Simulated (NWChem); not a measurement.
**UPBE0/SBKJC-VDZ (core potential) run of SO (sulfur oxide)**

What is the vertical ionisation energy of SO (sulfur oxide) at UPBE0/SBKJC-VDZ (core potential)? 

Program for the calculation: NWChem 7.3.0.

2 further runs of the same task are left out: 2 set aside as unsound or not needed.

**Experimental background.**

Sulphur monoxide is a diatomic radical with a X ³Σ⁻ ground state. The ground-state values below come from millimetre-wave to terahertz rotational spectroscopy of the gas at room temperature, the radical being made in a DC discharge [1]. Their uncertainties are one standard deviation.

The rotational constant B of the ground vibrational level is 21523.55568 ± 0.00026 MHz for ³²S¹⁶O, 21102.73094 ± 0.00043 MHz for ³⁴S¹⁶O, 20677.80826 ± 0.00076 MHz for ³²S¹⁷O and 19929.27860 ± 0.00042 MHz for ³²S¹⁸O [1]. Zero-point vibration places B for the main species roughly 0.4% below the equilibrium constant, a difference far larger than the experimental error.

The electron spin-spin constant λ, equal to half the zero-field splitting parameter D, is 158254.386 ± 0.008 MHz (about 5.3 cm⁻¹) in ³²S¹⁶O and 158236.11 ± 0.04 MHz in ³²S¹⁸O [1]. For ¹⁷O in ³²S¹⁷O, the hyperfine structure gives a Fermi contact constant b_F of −39.784 ± 0.017 MHz, a dipolar constant c of 95.359 ± 0.030 MHz and a quadrupole coupling eQq of −3.737 ± 0.078 MHz [1].

Excited states of ³²S¹⁶O were measured by Fourier-transform ultraviolet absorption in a microwave discharge seeded with SO₂ [2]. The term energies of single vibrational levels, counted from the minimum of the ground-state potential, are 39491.262 ± 0.027 cm⁻¹ for A ³Π (v=2), 44954.26 ± 0.16 cm⁻¹ for B ³Σ⁻ (v=5) and 45420.583 ± 0.079 cm⁻¹ for C ³Π (v=1) [2]. They are therefore neither equilibrium term energies nor transition energies from the lowest level. The rotational constants of the same levels are 0.56824 ± 0.00010, 0.4738 ± 0.0005 and 0.56302 ± 0.00024 cm⁻¹ respectively [2].

The spin-orbit constant is 155.416 ± 0.016 cm⁻¹ in A (v=2) and −181.858 ± 0.092 cm⁻¹ in C (v=1), while λ is 3.051 ± 0.012 cm⁻¹ in B (v=8) [2]. The constants given for the B and C levels are deperturbed: the effect of interactions between levels has been removed through a model [2].

Morse potentials give equilibrium bond lengths of 1.77526 ± 0.00005 Å for the B state, valid up to v=14, and 1.65708 ± 0.00006 Å for the C state, valid up to v=4 [2]. Both lengths depend on the assumed form of the curve.

A further absorption band has been tentatively assigned to a ¹Π upper state. Under that assumption the state has an equilibrium term energy of 55397 ± 5 cm⁻¹, a harmonic wavenumber of 1321 ± 5 cm⁻¹ and an equilibrium rotational constant of 0.766 ± 0.010 cm⁻¹ [2]. These three constants stand or fall with the assignment.

Sources

[1] "Rare isotopic species of sulphur monoxide: the rotational spectrum in the THz region" (2015, arXiv:1509.06566)
[2] "Ultraviolet photoabsorption in the $B\,{}^3{\Sigma}^- - X\,{}^3{\Sigma}^-$ and $C\,{}^3{\Pi} - X\,{}^3{\Sigma}^-$ band systems of SO sulphur isotopologues" (2023, arXiv:2301.05230)

The runs below aren't set against these values.

### Step 1. The molecule

SO: 2 atoms, total charge 0, spin state triplet. SMILES: `O=S`. The bond length is the measured one.

Bond lengths: O1–S2 1.481 Å.

### Step 2. The energy at UPBE0/SBKJC-VDZ (core potential)

os.nw reads:

```
echo
start os
title "OS energy"
memory total 2200 mb

geometry units angstrom noautosym nocenter noautoz
O        0.000000       0.000000       0.000000
S        0.000000       0.000000       1.481087
end

basis spherical bse
* library SBKJC-VDZ
end

ecp bse
O library SBKJC-VDZ
S library SBKJC-VDZ
end

dft
xc pbe0
mult 3
grid fine
convergence energy 1e-08
iterations 100
mulliken
noprint "final vectors analysis"
end

task dft
```

Command:

```console
$ nwchem os.nw > os.out
```

The log of the run:

```text
[...]
          Wavefunction type:  spin polarized.
          No. of atoms     :     2
          No. of electrons :    12
[...]
          Charge           :     0
          Spin multiplicity:     3
[...]
          AO basis - number of functions:    16
[...]
              XC Information
              --------------
                         PBE0 Method XC Functional
                     Hartree-Fock (Exact) Exchange  0.250
          PerdewBurkeErnzerhof Exchange Functional  0.750
            Perdew 1991 LDA Correlation Functional  1.000 local
           PerdewBurkeErnz. Correlation Functional  1.000 non-local
[...]
 d= 0,ls=0.0,diis     1    -25.9070381186 -3.88D+01  3.23D-02  6.20D-02     0.1
[...]
 d= 0,ls=0.0,diis     9    -25.9651441302 -4.75D-10  2.20D-06  3.52D-09     0.7
[...]
         Total DFT energy =      -25.965144130200
      One electron energy =      -67.629008592930
           Coulomb energy =       34.442554930633
    Exchange-Corr. energy =       -5.641122562702
 Nuclear repulsion energy =       12.862432094799
[...]
      Total Density - Mulliken Population Analysis
     ---------------------------------------------
    Atom       Charge   Shell Charges
 -----------   ------   -------------------------------------------------------
    1 O    6     6.33   1.46  3.43  0.47  0.98
    2 S    6     5.67   1.58  3.13  0.41  0.54
[...]
      <S2> =      2.0064 (Exact =     2.0000)
[...]
```

Wall time 1.4 s (1 thread of AMD EPYC 9R14 (Zen 4), shared host); peak memory 0.11 GiB.

### Step 3. The doublet cation at the same level

mymol.nw reads:

```
start mymol
memory total 2200 mb
charge 1

geometry noautosym nocenter noautoz
O        0.000000       0.000000       0.000000
S        0.000000       0.000000       1.481087
end

basis spherical bse
* library SBKJC-VDZ
end

ecp bse
O library SBKJC-VDZ
S library SBKJC-VDZ
end

dft
xc pbe0
mult 2
grid fine
convergence energy 1e-08
iterations 100
mulliken
print low
end

task dft energy
```

Command:

```console
$ nwchem mymol.nw > mymol.out
```

The log of the run:

```text
[...]
 d= 0,ls=0.0,diis     1    -25.2611955351 -3.81D+01  9.18D-02  4.64D-01     0.1
[...]
 d= 0,ls=0.0,diis    13    -25.5603922207 -1.01D-09  1.88D-07  8.57D-13     1.0
[...]
         Total DFT energy =      -25.560392220703
      One electron energy =      -63.433700026405
           Coulomb energy =       30.235346501968
    Exchange-Corr. energy =       -5.224470791064
 Nuclear repulsion energy =       12.862432094799
[...]
      Total Density - Mulliken Population Analysis
     ---------------------------------------------
    Atom       Charge   Shell Charges
 -----------   ------   -------------------------------------------------------
    1 O    6     6.06   1.50  3.32  0.46  0.78
    2 S    6     4.94   1.64  2.82  0.33  0.15
[...]
      <S2> =      0.7520 (Exact =     0.7500)
[...]
```

Wall time 1.7 s (1 thread of AMD EPYC 9R14 (Zen 4), shared host); peak memory 0.11 GiB.

### Step 4. Results

Level: UPBE0/SBKJC-VDZ (core potential).

| quantity | value |
| --- | --- |
| triplet SO: total energy | -25.96514 Eh |
| triplet SO: dipole moment | 1.71 D |
| triplet SO: ⟨S²⟩ | 2.006 |
| doublet cation: total energy | -25.56039 Eh |
| doublet cation: ⟨S²⟩ | 0.752 |
| vertical ionisation energy (to the doublet cation) | 11.014 eV |

What this shows: Removing an electron at fixed nuclei costs 11.01 eV (254 kcal/mol).
